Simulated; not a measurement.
# AlBeH2 (doublet): PBE, BLYP, r2SCAN, B97M-V, PBE0, B3LYP, wB97M-V, B2PLYP over vertical spin and charge gaps, def2-QZVPP

How well do these functionals follow the top wave-function level for AlBeH2 (doublet) over vertical spin and charge gaps?

Program: an electronic-structure code, Gaussian basis. Level of theory: def2-QZVPP, all electrons in the functionals, frozen cores in the correlation of double hybrids and RPA. These are calculated values, not measurements.

Plan: PBE, BLYP, r2SCAN, B97M-V, PBE0, B3LYP, wB97M-V, B2PLYP, at charge 0, doublet; charge 0, quartet; charge 1, singlet; charge 1, triplet.

2 further runs of the same task are left out: 2 set aside as unsound or not needed. Runs told in other sessions of the task aren't counted.

## Step 1: The geometry

The geometry is a PBE0/def2-TZVP stationary point (not a proven minimum).

4 atoms, charge 0, spin multiplicity 2.

Atoms are counted from 1 here; the program's logs count them from 0.

Bond lengths: Al1–H3 1.603 Å, Be2–H4 1.345 Å.

No dispersion term is added; B97M-V, wB97M-V hold VV10 nonlocal correlation. B3LYP takes the VWN-RPA correlation.

The geometry shown and the zero of energy belong to the point charge 0, doublet. The yardstick, UCCSD(T), and other wave-function levels (R restricted, U unrestricted, valence and pair active spaces) come from earlier runs.

## Step 2: PBE, charge 0, doublet

The input, in.yaml:

```yaml
crystal:
  periodic: [false, false, false]
  atoms:
    - {symbol: Al, position_ang: [0.000000, -0.087238, 0.612491]}
    - {symbol: Be, position_ang: [0.000000, 0.145516, -1.694725]}
    - {symbol: H, position_ang: [0.000000, 0.998189, 1.792085]}
    - {symbol: H, position_ang: [0.000000, 0.036007, -3.035011]}
basis:
  gaussian: {orbitals: "def2-QZVPP.json"}
magnetization: {spin_polarized: true, initial_magnetization: 1}
hamiltonian: {xc: {name: PBE}}
output: {orbitals: {seedname: orbitals}}
```

Launch:

```bash
$ dft run in.yaml --threads 1 --pin off --events-out ev --progress --plain --max-ram 2393MiB
```

The log of the run (excerpt; [...] marks lines left out):

```text
Functional definition: PBE
  name "PBE"
  cite "Perdew, Burke & Ernzerhof, Phys. Rev. Lett. 77, 3865 (1996) doi:10.1103/PhysRevLett.77.3865"
  parent pbe
[...]
642 factors; their error is unknown
[...]
mean field -7024.00351089 eV, -258.1273679846 hartree, gradient 3.1e-5 eV, S^2 0.758738; 4 other end points of the search recorded, 0 dependent functions left out
reference -7024.00356483 eV, -258.1273699668 hartree; 10, 9 occupied and 156, 157 virtual orbitals, 642 factors
Total energy: -7024.00356483 eV, -258.1273699668 hartree
```

It took 7 s on 1 thread of Arm Neoverse V2, shared host; peak memory 0.25 GiB.

From the report: ⟨S²⟩ of the determinant 0.759 (pure doublet: 0.75).

## Step 3: PBE, charge 0, quartet

in.yaml, as its differences from that of step 2:

```diff
@@ -9,3 +9,3 @@
   gaussian: {orbitals: "def2-QZVPP.json"}
-magnetization: {spin_polarized: true, initial_magnetization: 1}
+magnetization: {spin_polarized: true, initial_magnetization: 3}
 hamiltonian: {xc: {name: PBE}}
```

The command is unchanged.

The log of the run (excerpt; [...] marks lines left out):

```text
Functional definition: PBE
  name "PBE"
  cite "Perdew, Burke & Ernzerhof, Phys. Rev. Lett. 77, 3865 (1996) doi:10.1103/PhysRevLett.77.3865"
  parent pbe
[...]
642 factors; their error is unknown
[...]
mean field -7021.69046440 eV, -258.0423650939 hartree, gradient 2.2e-5 eV, S^2 3.751759; 0 other end points of the search recorded, 0 dependent functions left out
reference -7021.69052088 eV, -258.0423671696 hartree; 11, 8 occupied and 155, 158 virtual orbitals, 642 factors
Total energy: -7021.69052088 eV, -258.0423671696 hartree
```

It took 3.3 s on 1 thread of Arm Neoverse V2, shared host.

From the report: ⟨S²⟩ of the determinant 3.752 (pure quartet: 3.75).

From charge 0, doublet: +53.3 kcal/mol.

## Step 4: PBE, charge 1, singlet

in.yaml, as its differences from that of step 3:

```diff
@@ -9,3 +9,3 @@
   gaussian: {orbitals: "def2-QZVPP.json"}
-magnetization: {spin_polarized: true, initial_magnetization: 3}
+total_charge: 1
 hamiltonian: {xc: {name: PBE}}
```

Same command.

The log of the run (excerpt; [...] marks lines left out):

```text
Functional definition: PBE
  name "PBE"
  cite "Perdew, Burke & Ernzerhof, Phys. Rev. Lett. 77, 3865 (1996) doi:10.1103/PhysRevLett.77.3865"
  parent pbe
[...]
642 factors; their error is unknown
[...]
mean field -7016.86489392 eV, -257.8650286499 hartree, gradient 2.8e-5 eV, S^2 0.000000; 0 other end points of the search recorded, 0 dependent functions left out
reference -7016.86494293 eV, -257.8650304507 hartree; 9, 9 occupied and 157, 157 virtual orbitals, 642 factors
Total energy: -7016.86494293 eV, -257.8650304507 hartree
```

Run time: 1.8 s. Hardware: 1 thread of Arm Neoverse V2, shared host.

From charge 0, doublet: +164.6 kcal/mol.

## Step 5: PBE, charge 1, triplet

in.yaml, as its differences from that of step 4:

```diff
@@ -10,2 +10,3 @@
 total_charge: 1
+magnetization: {spin_polarized: true, initial_magnetization: 2}
 hamiltonian: {xc: {name: PBE}}
```

Launched as before.

The log of the run (excerpt; [...] marks lines left out):

```text
Functional definition: PBE
  name "PBE"
  cite "Perdew, Burke & Ernzerhof, Phys. Rev. Lett. 77, 3865 (1996) doi:10.1103/PhysRevLett.77.3865"
  parent pbe
[...]
642 factors; their error is unknown
[...]
mean field -7014.68301291 eV, -257.7848460013 hartree, gradient 1.1e-5 eV, S^2 2.005711; 5 other end points of the search recorded, 0 dependent functions left out
reference -7014.68306680 eV, -257.7848479819 hartree; 10, 8 occupied and 156, 158 virtual orbitals, 642 factors
Total energy: -7014.68306680 eV, -257.7848479819 hartree
```

It took 10 s on 1 thread of Arm Neoverse V2, shared host; peak memory 0.26 GiB.

From the report: ⟨S²⟩ of the determinant 2.006 (pure triplet: 2.00).

From charge 0, doublet: +214.9 kcal/mol.

## Step 6: BLYP, charge 0, doublet

in.yaml, as its differences from that of step 5:

```diff
@@ -9,5 +9,3 @@
   gaussian: {orbitals: "def2-QZVPP.json"}
-total_charge: 1
-magnetization: {spin_polarized: true, initial_magnetization: 2}
-hamiltonian: {xc: {name: PBE}}
-output: {orbitals: {seedname: orbitals}}
+magnetization: {spin_polarized: true, initial_magnetization: 1}
+hamiltonian: {xc: {name: BLYP}}
```

Same command.

The log of the run (excerpt; [...] marks lines left out):

```text
Functional definition: BLYP
  name "BLYP"
  cite "Becke, Phys. Rev. A 38, 3098 (1988) doi:10.1103/PhysRevA.38.3098"
  cite "Lee, Yang & Parr, Phys. Rev. B 37, 785 (1988) doi:10.1103/PhysRevB.37.785"
[...]
642 factors; their error is unknown
[...]
mean field -7028.70241677 eV, -258.3000495908 hartree, gradient 1.8e-5 eV, S^2 0.756277; 4 other end points of the search recorded, 0 dependent functions left out
reference -7028.70274372 eV, -258.3000616057 hartree; 10, 9 occupied and 156, 157 virtual orbitals, 642 factors
Total energy: -7028.70274372 eV, -258.3000616057 hartree
```

It took 8.5 s on 1 thread of Arm Neoverse V2, shared host.

From the report: ⟨S²⟩ of the determinant 0.756 (pure doublet: 0.75).

## Step 7: BLYP, charge 0, quartet

in.yaml, as its differences from that of step 6:

```diff
@@ -9,3 +9,3 @@
   gaussian: {orbitals: "def2-QZVPP.json"}
-magnetization: {spin_polarized: true, initial_magnetization: 1}
+magnetization: {spin_polarized: true, initial_magnetization: 3}
 hamiltonian: {xc: {name: BLYP}}
```

Same command.

The log of the run (excerpt; [...] marks lines left out):

```text
Functional definition: BLYP
  name "BLYP"
  cite "Becke, Phys. Rev. A 38, 3098 (1988) doi:10.1103/PhysRevA.38.3098"
  cite "Lee, Yang & Parr, Phys. Rev. B 37, 785 (1988) doi:10.1103/PhysRevB.37.785"
[...]
642 factors; their error is unknown
[...]
mean field -7026.13915112 eV, -258.2058513156 hartree, gradient 2.8e-5 eV, S^2 3.752509; 1 other end points of the search recorded, 0 dependent functions left out
reference -7026.13947219 eV, -258.2058631145 hartree; 11, 8 occupied and 155, 158 virtual orbitals, 642 factors
Total energy: -7026.13947219 eV, -258.2058631145 hartree
```

Wall time 5.5 s (1 thread of Arm Neoverse V2, shared host).

From the report: ⟨S²⟩ of the determinant 3.753 (pure quartet: 3.75).

From charge 0, doublet: +59.1 kcal/mol.

## Step 8: BLYP, charge 1, singlet

in.yaml, as its differences from that of step 7:

```diff
@@ -9,3 +9,3 @@
   gaussian: {orbitals: "def2-QZVPP.json"}
-magnetization: {spin_polarized: true, initial_magnetization: 3}
+total_charge: 1
 hamiltonian: {xc: {name: BLYP}}
```

Same command.

The log of the run (excerpt; [...] marks lines left out):

```text
Functional definition: BLYP
  name "BLYP"
  cite "Becke, Phys. Rev. A 38, 3098 (1988) doi:10.1103/PhysRevA.38.3098"
  cite "Lee, Yang & Parr, Phys. Rev. B 37, 785 (1988) doi:10.1103/PhysRevB.37.785"
[...]
642 factors; their error is unknown
[...]
mean field -7021.76198390 eV, -258.0449933870 hartree, gradient 2.9e-5 eV, S^2 0.000000; 0 other end points of the search recorded, 0 dependent functions left out
reference -7021.76231639 eV, -258.0450056058 hartree; 9, 9 occupied and 157, 157 virtual orbitals, 642 factors
Total energy: -7021.76231639 eV, -258.0450056058 hartree
```

It took 2 s on 1 thread of Arm Neoverse V2, shared host.

From charge 0, doublet: +160.1 kcal/mol.

## Step 9: BLYP, charge 1, triplet

in.yaml, as its differences from that of step 8:

```diff
@@ -10,2 +10,3 @@
 total_charge: 1
+magnetization: {spin_polarized: true, initial_magnetization: 2}
 hamiltonian: {xc: {name: BLYP}}
```

Launched as before.

The log of the run (excerpt; [...] marks lines left out):

```text
Functional definition: BLYP
  name "BLYP"
  cite "Becke, Phys. Rev. A 38, 3098 (1988) doi:10.1103/PhysRevA.38.3098"
  cite "Lee, Yang & Parr, Phys. Rev. B 37, 785 (1988) doi:10.1103/PhysRevB.37.785"
[...]
642 factors; their error is unknown
[...]
mean field -7019.47746069 eV, -257.9610387078 hartree, gradient 3.2e-5 eV, S^2 2.006784; 5 other end points of the search recorded, 0 dependent functions left out
reference -7019.47779155 eV, -257.9610508667 hartree; 10, 8 occupied and 156, 158 virtual orbitals, 642 factors
Total energy: -7019.47779155 eV, -257.9610508667 hartree
```

Wall time 11 s (1 thread of Arm Neoverse V2, shared host); peak memory 0.26 GiB.

From the report: ⟨S²⟩ of the determinant 2.007 (pure triplet: 2.00).

From charge 0, doublet: +212.7 kcal/mol.

## Step 10: r2SCAN, charge 0, doublet

in.yaml, as its differences from that of step 9:

```diff
@@ -9,4 +9,3 @@
   gaussian: {orbitals: "def2-QZVPP.json"}
-total_charge: 1
-magnetization: {spin_polarized: true, initial_magnetization: 2}
-hamiltonian: {xc: {name: BLYP}}
+magnetization: {spin_polarized: true, initial_magnetization: 1}
+hamiltonian: {xc: {name: r2SCAN}}
```

Launched as before.

The log of the run (excerpt; [...] marks lines left out):

```text
Functional definition: r2SCAN
  name "r2SCAN"
  cite "Furness, Kaplan, Ning, Perdew & Sun, J. Phys. Chem. Lett. 11, 8208 (2020) doi:10.1021/acs.jpclett.0c02405"
  cite "Furness, Kaplan, Ning, Perdew & Sun, J. Phys. Chem. Lett. 11, 9248 (2020) doi:10.1021/acs.jpclett.0c03077"
  parent r2scan
[...]
642 factors; their error is unknown
[...]
mean field -7027.62858040 eV, -258.2605868319 hartree, gradient 1.3e-5 eV, S^2 0.768923; 5 other end points of the search recorded, 0 dependent functions left out
reference -7027.62860651 eV, -258.2605877916 hartree; 10, 9 occupied and 156, 157 virtual orbitals, 642 factors
Total energy: -7027.62860651 eV, -258.2605877916 hartree
```

Run time: 17 s. Hardware: 1 thread of Arm Neoverse V2, shared host; peak memory 0.29 GiB.

From the report: ⟨S²⟩ of the determinant 0.769 (pure doublet: 0.75).

## Step 11: r2SCAN, charge 0, quartet

in.yaml, as its differences from that of step 10:

```diff
@@ -9,3 +9,3 @@
   gaussian: {orbitals: "def2-QZVPP.json"}
-magnetization: {spin_polarized: true, initial_magnetization: 1}
+magnetization: {spin_polarized: true, initial_magnetization: 3}
 hamiltonian: {xc: {name: r2SCAN}}
```

Launched as before.

The log of the run (excerpt; [...] marks lines left out):

```text
Functional definition: r2SCAN
  name "r2SCAN"
  cite "Furness, Kaplan, Ning, Perdew & Sun, J. Phys. Chem. Lett. 11, 8208 (2020) doi:10.1021/acs.jpclett.0c02405"
  cite "Furness, Kaplan, Ning, Perdew & Sun, J. Phys. Chem. Lett. 11, 9248 (2020) doi:10.1021/acs.jpclett.0c03077"
  parent r2scan
[...]
642 factors; their error is unknown
[...]
mean field -7025.43411612 eV, -258.1799417571 hartree, gradient 4.2e-5 eV, S^2 3.753428; 0 other end points of the search recorded, 0 dependent functions left out
reference -7025.43414397 eV, -258.1799427807 hartree; 11, 8 occupied and 155, 158 virtual orbitals, 642 factors
Total energy: -7025.43414397 eV, -258.1799427807 hartree
```

It took 7.5 s on 1 thread of Arm Neoverse V2, shared host; peak memory 0.26 GiB.

From the report: ⟨S²⟩ of the determinant 3.753 (pure quartet: 3.75).

From charge 0, doublet: +50.6 kcal/mol.

## Step 12: r2SCAN, charge 1, singlet

in.yaml, as its differences from that of step 11:

```diff
@@ -9,3 +9,3 @@
   gaussian: {orbitals: "def2-QZVPP.json"}
-magnetization: {spin_polarized: true, initial_magnetization: 3}
+total_charge: 1
 hamiltonian: {xc: {name: r2SCAN}}
```

Same command.

The log of the run (excerpt; [...] marks lines left out):

```text
Functional definition: r2SCAN
  name "r2SCAN"
  cite "Furness, Kaplan, Ning, Perdew & Sun, J. Phys. Chem. Lett. 11, 8208 (2020) doi:10.1021/acs.jpclett.0c02405"
  cite "Furness, Kaplan, Ning, Perdew & Sun, J. Phys. Chem. Lett. 11, 9248 (2020) doi:10.1021/acs.jpclett.0c03077"
  parent r2scan
[...]
642 factors; their error is unknown
[...]
mean field -7020.37748329 eV, -257.9941139281 hartree, gradient 3.8e-5 eV, S^2 0.000000; 0 other end points of the search recorded, 0 dependent functions left out
reference -7020.37749984 eV, -257.9941145362 hartree; 9, 9 occupied and 157, 157 virtual orbitals, 642 factors
Total energy: -7020.37749984 eV, -257.9941145362 hartree
```

It took 3.1 s on 1 thread of Arm Neoverse V2, shared host.

From charge 0, doublet: +167.2 kcal/mol.

## Step 13: r2SCAN, charge 1, triplet

in.yaml, as its differences from that of step 12:

```diff
@@ -10,2 +10,3 @@
 total_charge: 1
+magnetization: {spin_polarized: true, initial_magnetization: 2}
 hamiltonian: {xc: {name: r2SCAN}}
```

Launched as before.

The log of the run (excerpt; [...] marks lines left out):

```text
Functional definition: r2SCAN
  name "r2SCAN"
  cite "Furness, Kaplan, Ning, Perdew & Sun, J. Phys. Chem. Lett. 11, 8208 (2020) doi:10.1021/acs.jpclett.0c02405"
  cite "Furness, Kaplan, Ning, Perdew & Sun, J. Phys. Chem. Lett. 11, 9248 (2020) doi:10.1021/acs.jpclett.0c03077"
  parent r2scan
[...]
642 factors; their error is unknown
[...]
mean field -7018.30362542 eV, -257.9179010571 hartree, gradient 4.0e-5 eV, S^2 2.014831; 5 other end points of the search recorded, 0 dependent functions left out
reference -7018.30364622 eV, -257.9179018214 hartree; 10, 8 occupied and 156, 158 virtual orbitals, 642 factors
Total energy: -7018.30364622 eV, -257.9179018214 hartree
```

Wall time 18 s (1 thread of Arm Neoverse V2, shared host); peak memory 0.29 GiB.

From the report: ⟨S²⟩ of the determinant 2.015 (pure triplet: 2.00).

From charge 0, doublet: +215.0 kcal/mol.

[end of part 1 of 3]
